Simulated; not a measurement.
# MgH (doublet): one geometry, many settings at distance Mg1–H2 = 4.665 Å

Aim: run MgH (doublet) at one geometry under a spread of methods and options, and see what each costs and gives.

Program: an electronic-structure code, Gaussian basis. Level of theory: the settings change from run to run. These are calculated values, not measurements.

24 further runs of the same task are left out: 8 for a known fault of the program, 15 that didn't finish, 1 set aside as unsound or not needed. Runs told in other sessions of the task aren't counted.

## Step 1: The system

The geometry derives from a PBE0/def2-TZVP stationary point (not a proven minimum). One bond is set to the value named and the two fragments are kept rigid.

2 atoms, charge 0, spin multiplicity 2.

Atoms are counted from 1 here; the program's logs count them from 0.

No contacts short enough for the rule that draws bonds.

Coordinates:

```xyz
2

Mg    0.00000    0.00000    0.00000
H     0.00000    0.00000    4.66500
```

## Step 2: MRCISD+Q(1,4)/6-31++G**

in.yaml reads:

```yaml
crystal:
  periodic: [false, false, false]
  atoms:
    - {symbol: Mg, position_ang: [0.000000, 0.000000, 0.000000]}
    - {symbol: H, position_ang: [0.000000, 0.000000, 4.665000]}
basis:
  gaussian: {orbitals: "6-31++G**"}
magnetization: {spin_polarized: false, initial_magnetization: 1}
hamiltonian: {pseudopotentials: {relativity: scalar}}
correlation: {method: fic_mrcisd_q, electrons: valence, active_space: {window: {electrons: 1, orbitals: 4}}}
accuracy: high
```

Launch:

```sh
dft run in.yaml --threads 1 --pin off --events-out ev --progress --plain --max-ram 2393MiB
```

Standard output, cut to the lines that bear on the results:

```text
Functional definition: HF
  name "HF"
  cite "Fock, Z. Phys. 61, 126 (1930) doi:10.1007/BF01340294"
  parent pbe
[...]
409 factors; integrals over basis functions are off by at most 4.0e-9 eV
[...]
mean field -5452.48969368 eV, -200.3753004125 hartree, gradient 1.5e-8 eV, S^2 0.750000; 0 other end points of the search recorded, 0 dependent functions left out
reference -5452.48969368 eV, -200.3753004125 hartree; 7, 6 occupied and 22, 23 virtual orbitals, 409 factors
state -5452.48969368 eV, -200.3753004125 hartree
contracted CI cycle   1: correlation 0.00000000 eV, 0.0000000000 hartree, residual 6.55e0 eV
contracted CI cycle   2: correlation -0.99081245 eV, -0.0364116858 hartree, residual 1.92e0 eV
contracted CI cycle   3: correlation -1.07624697 eV, -0.0395513468 hartree, residual 7.61e-1 eV
contracted CI cycle   4: correlation -1.08556925 eV, -0.0398939342 hartree, residual 1.30e-1 eV
contracted CI cycle   5: correlation -1.08591536 eV, -0.0399066535 hartree, residual 4.04e-2 eV
contracted CI cycle   6: correlation -1.08595643 eV, -0.0399081626 hartree, residual 1.14e-2 eV
contracted CI cycle   7: correlation -1.08595901 eV, -0.0399082576 hartree, residual 4.15e-3 eV
contracted CI cycle   8: correlation -1.08595927 eV, -0.0399082672 hartree, residual 1.16e-3 eV
contracted CI cycle   9: correlation -1.08595930 eV, -0.0399082683 hartree, residual 4.16e-4 eV
contracted CI cycle  10: correlation -1.08595931 eV, -0.0399082684 hartree, residual 1.51e-4 eV
contracted CI cycle  11: correlation -1.08595931 eV, -0.0399082684 hartree, residual 6.04e-5 eV
contracted CI cycle  12: correlation -1.08595931 eV, -0.0399082684 hartree, residual 1.86e-5 eV
contracted CI cycle  13: correlation -1.08595931 eV, -0.0399082684 hartree, residual 5.50e-6 eV
state -5452.48969368 eV, -200.3753004125 hartree; corrected -5453.65668258 eV, -200.4181864636 hartree
WARN: 3 active orbitals are nearly empty or full. The corrections depend on them more than the energy does, and are more stable in an active space without them
Total energy: -5453.65668258 eV, -200.4181864636 hartree
Relativity: scalar
```

It took 0.82 s on 1 thread of AMD EPYC 7B13, shared host.

From the report: 2 determinants; active occupations 1.00, 0.00, 0.00, 0.00. The report marks this result as in doubt.

## Step 3: MRCISD+Q(3,7)/6-31++G**

in.yaml reads:

```yaml
crystal:
  periodic: [false, false, false]
  atoms:
    - {symbol: Mg, position_ang: [0.000000, 0.000000, 0.000000]}
    - {symbol: H, position_ang: [0.000000, 0.000000, 4.665000]}
basis:
  gaussian: {orbitals: "6-31++G**"}
magnetization: {spin_polarized: false, initial_magnetization: 1}
correlation: {method: fic_mrcisd_q, electrons: outside_noble_gas, active_space: {window: {electrons: 3, orbitals: 7}, states: [{multiplicity: 2, weights: [1, 1]}, {multiplicity: 4, weights: [1]}]}}
```

The command is unchanged.

Standard output, cut to the lines that bear on the results:

```text
Functional definition: HF
  name "HF"
  cite "Fock, Z. Phys. 61, 126 (1930) doi:10.1007/BF01340294"
  parent pbe
[...]
388 factors; integrals over basis functions are off by at most 1.5e-7 eV
[...]
mean field -5444.84709572 eV, -200.0944401178 hartree, gradient 7.4e-6 eV, S^2 0.750000; 0 other end points of the search recorded, 0 dependent functions left out
reference -5444.84709572 eV, -200.0944401178 hartree; 7, 6 occupied and 22, 23 virtual orbitals, 388 factors
state -5445.71170731 eV, -200.1262140076 hartree
state -5443.11163386 eV, -200.0306630709 hartree
contracted CI cycle   1: correlation 0.00000000 eV, 0.0000000000 hartree, residual 9.89e-1 eV
contracted CI cycle   2: correlation -0.04434864 eV, -0.0016297826 hartree, residual 1.85e-1 eV
contracted CI cycle   3: correlation -0.04543561 eV, -0.0016697278 hartree, residual 4.67e-2 eV
[...]
contracted CI cycle   6: correlation -0.08471462 eV, -0.0031132048 hartree, residual 9.83e-4 eV
contracted CI cycle   7: correlation -0.08471464 eV, -0.0031132056 hartree, residual 1.65e-4 eV
state -5443.11163386 eV, -200.0306630709 hartree; corrected -5443.19687203 eV, -200.0337955158 hartree
state -5443.01809099 eV, -200.0272254338 hartree
contracted CI cycle   1: correlation 0.00000000 eV, 0.0000000000 hartree, residual 1.10e0 eV
contracted CI cycle   2: correlation -0.08167589 eV, -0.0030015336 hartree, residual 9.81e-2 eV
contracted CI cycle   3: correlation -0.08212634 eV, -0.0030180873 hartree, residual 2.33e-2 eV
contracted CI cycle   4: correlation -0.08215065 eV, -0.0030189809 hartree, residual 4.45e-3 eV
contracted CI cycle   5: correlation -0.08215158 eV, -0.0030190149 hartree, residual 7.96e-4 eV
contracted CI cycle   6: correlation -0.08215160 eV, -0.0030190158 hartree, residual 1.92e-4 eV
state -5443.01809099 eV, -200.0272254338 hartree; corrected -5443.10075725 eV, -200.0302633626 hartree
Total energy: -5444.01831769 eV, -200.0639830870 hartree
```

Wall time 1.4 s (1 thread of AMD EPYC 7B13, shared host).

From the report: 60 determinants; active occupations (of the averaged states) 1.28, 1.02, 0.66, 0.02, 0.02, 0.00, 0.00.

## Step 4: BCCD(T)/x2c-TZVPPall

in.yaml reads:

```yaml
crystal:
  periodic: [false, false, false]
  atoms:
    - {symbol: Mg, position_ang: [0.000000, 0.000000, 0.000000]}
    - {symbol: H, position_ang: [0.000000, 0.000000, 4.665000]}
basis:
  gaussian: {orbitals: x2c-TZVPPall}
magnetization: {spin_polarized: true, initial_magnetization: 1}
hamiltonian: {xc: {name: PBE}}
correlation: {method: bccd_t, electrons: outside_noble_gas}
accuracy: high
```

Launched as before.

Standard output, cut to the lines that bear on the results:

```text
Functional definition: PBE
  name "PBE"
  cite "Perdew, Burke & Ernzerhof, Phys. Rev. Lett. 77, 3865 (1996) doi:10.1103/PhysRevLett.77.3865"
  parent pbe
[...]
579 factors; integrals over basis functions are off by at most 1.3e-8 eV
[...]
mean field -5462.80607994 eV, -200.7544206149 hartree, gradient 7.5e-8 eV, S^2 0.750031; 0 other end points of the search recorded, 0 dependent functions left out
5 core orbitals not correlated: weight in the atoms' cores, before any rotation towards them, 1.000 or more for the frozen orbitals, at most 0.000 for the correlated occupied ones
reference -5453.37708798 eV, -200.4079115514 hartree; 2, 1 occupied and 39, 40 virtual orbitals, 579 factors
second order -0.60084509 eV of doubles, -0.02907717 eV of singles
cycle   1  -0.79926057 eV  change   -1.7e-1 eV  update   6.0e-2
[...]
cycle  30  -0.92968721 eV  change   2.1e-10 eV  update  3.4e-10
perturbative correction -0.00023710 eV, -0.0000087132 hartree
Total energy: -5454.30701228 eV, -200.4420856393 hartree
Relativity: scalar
```

Wall time 2.6 s (1 thread of AMD EPYC 7B13, shared host).

From the report: ⟨S²⟩ of the determinant 0.750 (pure doublet: 0.75); correlation -0.9299 eV; largest double amplitude 0.13.

## Step 5: MP2 on ROHF/cc-pVDZ

in.yaml reads:

```yaml
crystal:
  periodic: [false, false, false]
  atoms:
    - {symbol: Mg, position_ang: [0.000000, 0.000000, 0.000000]}
    - {symbol: H, position_ang: [0.000000, 0.000000, 4.665000]}
basis:
  gaussian: {orbitals: cc-pVDZ}
magnetization: {spin_polarized: false, initial_magnetization: 1}
correlation: {method: mp2, electrons: outside_noble_gas}
scf: {lower_state_search: off}
```

Same command.

Standard output, cut to the lines that bear on the results:

```text
Functional definition: HF
  name "HF"
  cite "Fock, Z. Phys. 61, 126 (1930) doi:10.1007/BF01340294"
  parent pbe
[...]
207 factors; integrals over basis functions are off by at most 4.4e-4 eV
[...]
mean field -5445.20269945 eV, -200.1075083137 hartree, gradient 2.5e-6 eV, S^2 0.750000; 0 other end points of the search recorded, 0 dependent functions left out
5 core orbitals not correlated: weight in the atoms' cores, before any rotation towards them, 1.000 or more for the frozen orbitals, at most 0.000 for the correlated occupied ones
reference -5445.20269945 eV, -200.1075083137 hartree; 2, 1 occupied and 16, 17 virtual orbitals, 207 factors
second order -0.58211285 eV of doubles, -0.00015374 eV of singles
Total energy: -5445.78496603 eV, -200.1289062159 hartree
Checks for a lower state left out: stability, starts, cluster_reference, orbital_swaps, neighbouring_geometries, increment
```

Wall time 0.12 s (1 thread of AMD EPYC 7B13, shared host).

## Step 6: CCSD(T) on ROHF/def2-TZVP

in.yaml reads:

```yaml
crystal:
  periodic: [false, false, false]
  atoms:
    - {symbol: Mg, position_ang: [0.000000, 0.000000, 0.000000]}
    - {symbol: H, position_ang: [0.000000, 0.000000, 4.665000]}
basis:
  gaussian: {orbitals: def2-TZVP}
magnetization: {spin_polarized: false, initial_magnetization: 1}
correlation: {method: ccsd_t, electrons: outside_noble_gas}
```

Launched as before.

Standard output:

```text
Functional definition: HF
  name "HF"
  cite "Fock, Z. Phys. 61, 126 (1930) doi:10.1007/BF01340294"
  parent pbe
  exchange = exact_x
  correlation = 0
328 factors; integrals over basis functions are off by at most 6.8e-4 eV
mean field evaluation 1: about -5444.5252 eV, gradient 4.3e0 eV
mean field evaluation 2: about -5444.5253 eV, gradient 4.3e0 eV
mean field evaluation 4: about -5445.1288 eV, gradient 1.6e0 eV
mean field evaluation 8: about -5445.1708 eV, gradient 1.8e-1 eV
mean field evaluation 16: about -5444.5253 eV, gradient 4.3e0 eV
mean field evaluation 32: about -5441.3248 eV, gradient 1.1e-2 eV
mean field -5445.17133892 eV, -200.1063558355 hartree, gradient 9.0e-7 eV, S^2 0.750000; 0 other end points of the search recorded, 0 dependent functions left out
mean field evaluation 64: about -5445.1716 eV, gradient 3.0e-2 eV
5 core orbitals not correlated: weight in the atoms' cores, before any rotation towards them, 1.000 or more for the frozen orbitals, at most 0.000 for the correlated occupied ones
reference -5445.17133892 eV, -200.1063558355 hartree; 2, 1 occupied and 31, 32 virtual orbitals, 328 factors
second order -0.59252145 eV of doubles, -0.00017841 eV of singles
cycle   1  -0.76016941 eV  change   -1.7e-1 eV  update   6.1e-2
cycle   2  -0.88222006 eV  change   -1.2e-1 eV  update   3.0e-2
cycle   3  -0.89135278 eV  change   -9.1e-3 eV  update   5.1e-3
cycle   4  -0.89277837 eV  change   -1.4e-3 eV  update   7.2e-4
cycle   5  -0.89242453 eV  change    3.5e-4 eV  update   2.2e-4
cycle   6  -0.89231511 eV  change    1.1e-4 eV  update   1.6e-4
cycle   7  -0.89245826 eV  change   -1.4e-4 eV  update   1.2e-4
cycle   8  -0.89240810 eV  change    5.0e-5 eV  update   7.0e-5
cycle   9  -0.89236183 eV  change    4.6e-5 eV  update   3.3e-5
cycle  10  -0.89239733 eV  change   -3.5e-5 eV  update   2.0e-5
cycle  11  -0.89239567 eV  change    1.7e-6 eV  update   7.2e-6
cycle  12  -0.89239522 eV  change    4.5e-7 eV  update   3.2e-6
perturbative correction -0.00011680 eV, -0.0000042925 hartree
Total energy: -5446.06385094 eV, -200.1391550474 hartree
```

Wall time 0.54 s (1 thread of AMD EPYC 7B13, shared host).

From the report: correlation -0.8925 eV; T1 0.011; largest double amplitude 0.13.

## Step 7: NEVPT4(SD)(9,7)/def2-mTZVP

in.yaml reads:

```yaml
crystal:
  periodic: [false, false, false]
  atoms:
    - {symbol: Mg, position_ang: [0.000000, 0.000000, 0.000000]}
    - {symbol: H, position_ang: [0.000000, 0.000000, 4.665000]}
basis:
  gaussian: {orbitals: def2-mTZVP}
magnetization: {spin_polarized: false, initial_magnetization: 1}
correlation: {method: fic_nevpt4_sd, electrons: valence, active_space: {window: {electrons: 9, orbitals: 7}}}
```

Same command.

Standard output, cut to the lines that bear on the results:

```text
Functional definition: HF
  name "HF"
  cite "Fock, Z. Phys. 61, 126 (1930) doi:10.1007/BF01340294"
  parent pbe
[...]
183 factors; integrals over basis functions are off by at most 2.1e-4 eV
[...]
mean field -5445.16999824 eV, -200.1063065664 hartree, gradient 7.5e-7 eV, S^2 0.750000; 0 other end points of the search recorded, 0 dependent functions left out
reference -5445.16999824 eV, -200.1063065664 hartree; 7, 6 occupied and 10, 11 virtual orbitals, 183 factors
state -5445.64038193 eV, -200.1235928483 hartree
state -5445.64038193 eV, -200.1235928483 hartree; corrected -5447.72752631 eV, -200.2002939894 hartree
state -5445.62521487 eV, -200.1230354691 hartree
state -5445.62521487 eV, -200.1230354691 hartree; corrected -5447.79442143 eV, -200.2027523399 hartree
state -5445.62521487 eV, -200.1230354691 hartree; corrected -5447.79442143 eV, -200.2027523399 hartree
WARN: 1 active orbitals are nearly empty or full. The corrections depend on them more than the energy does, and are more stable in an active space without them
WARN: the results are in doubt because another end's mean lies 0.015 eV lower, and its corrected mean 0.067 eV higher
Total energy: -5447.79442143 eV, -200.2027523399 hartree
In doubt: another end's mean lies 0.015 eV lower, and its corrected mean 0.067 eV higher
```

Run time: 3.6 s. Hardware: 1 thread of AMD EPYC 7B13, shared host.

From the report: 365 determinants; active occupations 2.00, 2.00, 2.00, 1.95, 1.00, 0.03, 0.03. Mind the lines of doubt at the end of the log.

## Step 8: MRCISD+Q(1,8)/6-31G

in.yaml reads:

```yaml
crystal:
  periodic: [false, false, false]
  atoms:
    - {symbol: Mg, position_ang: [0.000000, 0.000000, 0.000000]}
    - {symbol: H, position_ang: [0.000000, 0.000000, 4.665000]}
basis:
  gaussian: {orbitals: 6-31G}
magnetization: {spin_polarized: false, initial_magnetization: 1}
correlation: {method: fic_mrcisd_q, electrons: outside_noble_gas, active_space: {window: {electrons: 1, orbitals: 8}}}
```

Launched as before.

Standard output, cut to the lines that bear on the results:

```text
Functional definition: HF
  name "HF"
  cite "Fock, Z. Phys. 61, 126 (1930) doi:10.1007/BF01340294"
  parent pbe
[...]
165 factors; integrals over basis functions are off by at most 1.2e-4 eV
[...]
mean field -5444.82119667 eV, -200.0934883452 hartree, gradient 3.2e-6 eV, S^2 0.750000; 0 other end points of the search recorded, 0 dependent functions left out
reference -5444.82119667 eV, -200.0934883452 hartree; 7, 6 occupied and 8, 9 virtual orbitals, 165 factors
state -5444.82119667 eV, -200.0934883452 hartree
contracted CI cycle   1: correlation 0.00000000 eV, 0.0000000000 hartree, residual 3.27e0 eV
contracted CI cycle   2: correlation -0.85383712 eV, -0.0313779355 hartree, residual 6.73e-1 eV
contracted CI cycle   3: correlation -0.88000848 eV, -0.0323397153 hartree, residual 2.64e-1 eV
contracted CI cycle   4: correlation -0.88187126 eV, -0.0324081711 hartree, residual 5.20e-2 eV
contracted CI cycle   5: correlation -0.88202290 eV, -0.0324137436 hartree, residual 1.08e-2 eV
contracted CI cycle   6: correlation -0.88202802 eV, -0.0324139319 hartree, residual 3.39e-3 eV
contracted CI cycle   7: correlation -0.88202826 eV, -0.0324139407 hartree, residual 1.16e-3 eV
contracted CI cycle   8: correlation -0.88202831 eV, -0.0324139424 hartree, residual 3.39e-4 eV
state -5444.82119667 eV, -200.0934883452 hartree; corrected -5445.77517962 eV, -200.1285465721 hartree
WARN: 7 active orbitals are nearly empty or full. The corrections depend on them more than the energy does, and are more stable in an active space without them
Total energy: -5445.77517962 eV, -200.1285465721 hartree
```

Wall time 0.75 s (1 thread of AMD EPYC 7B13, shared host).

From the report: 4 determinants; active occupations 1.00, 0.00, 0.00, 0.00, 0.00, 0.00, 0.00, 0.00. The report marks this result as in doubt.

## Step 9: CASSCF(3,9)/def2-SVP

in.yaml reads:

```yaml
crystal:
  periodic: [false, false, false]
  atoms:
    - {symbol: Mg, position_ang: [0.000000, 0.000000, 0.000000]}
    - {symbol: H, position_ang: [0.000000, 0.000000, 4.665000]}
basis:
  gaussian: {orbitals: def2-SVP}
magnetization: {spin_polarized: false, initial_magnetization: 1}
correlation: {active_space: {window: {electrons: 3, orbitals: 9}, states: [{multiplicity: 2, weights: [0.5, 1]}, {multiplicity: 4, weights: [1]}]}}
output: {forces: true}
```

The command is unchanged.

Standard output, cut to the lines that bear on the results:

```text
Functional definition: HF
  name "HF"
  cite "Fock, Z. Phys. 61, 126 (1930) doi:10.1007/BF01340294"
  parent pbe
[...]
298 factors; integrals over basis functions are off by at most 2.3e-7 eV
[...]
mean field -5443.20296537 eV, -200.0340194418 hartree, gradient 1.2e-6 eV, S^2 0.750000; 0 other end points of the search recorded, 0 dependent functions left out
reference -5443.20296537 eV, -200.0340194418 hartree; 7, 6 occupied and 16, 17 virtual orbitals, 298 factors
state -5444.00624914 eV, -200.0635395758 hartree
state -5441.57227601 eV, -199.9740927133 hartree
state -5441.49588805 eV, -199.9712855076 hartree
the orbitals are reached from those of the next higher spin: the first search ends at -5442.00984272 eV, -199.9901729931 hartree
[...]
Total energy: -5442.02851545 eV, -199.9908592035 hartree
Atom 0 at     0.000000     0.000000     0.000000 Å, force     0.000000    -0.000000     0.012406 eV/Å
Atom 1 at     0.000000     0.000000     4.665000 Å, force    -0.000000     0.000000    -0.012406 eV/Å
Dipole moment:     0.000000    -0.000000    -0.026907 e Å
```

Run time: 5.5 s. Hardware: 1 thread of AMD EPYC 7B13, shared host.

From the report: 324 determinants; active occupations (of the averaged states) 1.17, 1.03, 0.77, 0.01, 0.01, 0.00, 0.00, 0.00, 0.00.

## Step 10: NEVPT4(SD)(3,5)/def2-SVP

in.yaml reads:

```yaml
crystal:
  periodic: [false, false, false]
  atoms:
    - {symbol: Mg, position_ang: [0.000000, 0.000000, 0.000000]}
    - {symbol: H, position_ang: [0.000000, 0.000000, 4.665000]}
basis:
  gaussian: {orbitals: def2-SVP}
magnetization: {spin_polarized: false, initial_magnetization: 1}
correlation: {method: fic_nevpt4_sd, electrons: valence, active_space: {window: {electrons: 3, orbitals: 5}}}
scf: {lower_state_search: off}
```

Same command.

Standard output, cut to the lines that bear on the results:

```text
Functional definition: HF
  name "HF"
  cite "Fock, Z. Phys. 61, 126 (1930) doi:10.1007/BF01340294"
  parent pbe
[...]
195 factors; integrals over basis functions are off by at most 5.7e-4 eV
[...]
mean field -5443.20295800 eV, -200.0340191712 hartree, gradient 1.2e-6 eV, S^2 0.750000; 0 other end points of the search recorded, 0 dependent functions left out
reference -5443.20295800 eV, -200.0340191712 hartree; 7, 6 occupied and 16, 17 virtual orbitals, 195 factors
state -5444.03374647 eV, -200.0645500840 hartree
state -5444.03374647 eV, -200.0645500840 hartree; corrected -5444.22745814 eV, -200.0716688567 hartree
Total energy: -5444.22745814 eV, -200.0716688567 hartree
Checks for a lower state left out: stability, starts, cluster_reference, orbital_swaps, neighbouring_geometries, increment
```

It took 0.57 s on 1 thread of AMD EPYC 7B13, shared host.

From the report: 15 determinants; active occupations 1.85, 1.00, 0.05, 0.05, 0.05.

## Step 11: The runs in one table

 † marks a result that the program doubts.

```
                                           level         correlated  functions  energy (eV)    time
      MRCISD+Q(1,4)/6-31++G** (relativity set) †            valence         29   -5453.6567  0.82 s
MRCISD+Q(3,7)/6-31++G** (mean of several states)  outside noble gas         29   -5444.0183   1.4 s
          BCCD(T)/x2c-TZVPPall (on PBE orbitals)  outside noble gas         46   -5454.3070   2.6 s
                             MP2 on ROHF/cc-pVDZ  outside noble gas         23   -5445.7850  0.12 s
                       CCSD(T) on ROHF/def2-TZVP  outside noble gas         38   -5446.0639  0.54 s
                    NEVPT4(SD)(9,7)/def2-mTZVP †            valence         17   -5447.7944   3.6 s
                           MRCISD+Q(1,8)/6-31G †  outside noble gas         15   -5445.7752  0.75 s
   CASSCF(3,9)/def2-SVP (mean of several states)                            23   -5442.0285   5.5 s
                        NEVPT4(SD)(3,5)/def2-SVP            valence         23   -5444.2275  0.57 s
```

## Step 12: Results

| quantity | value |
| --- | --- |
| runs | 9 |
| quickest | MP2 on ROHF/cc-pVDZ, 0.12 s |
| slowest | CASSCF(3,9)/def2-SVP (mean of several states), 5.5 s |

In words: Total energies in different bases, with other cores or another treatment of relativity can't be set against each other. CASSCF(3,9)/def2-SVP (mean of several states) took 46 times as long as MP2 on ROHF/cc-pVDZ; the jobs differ in more than the method.
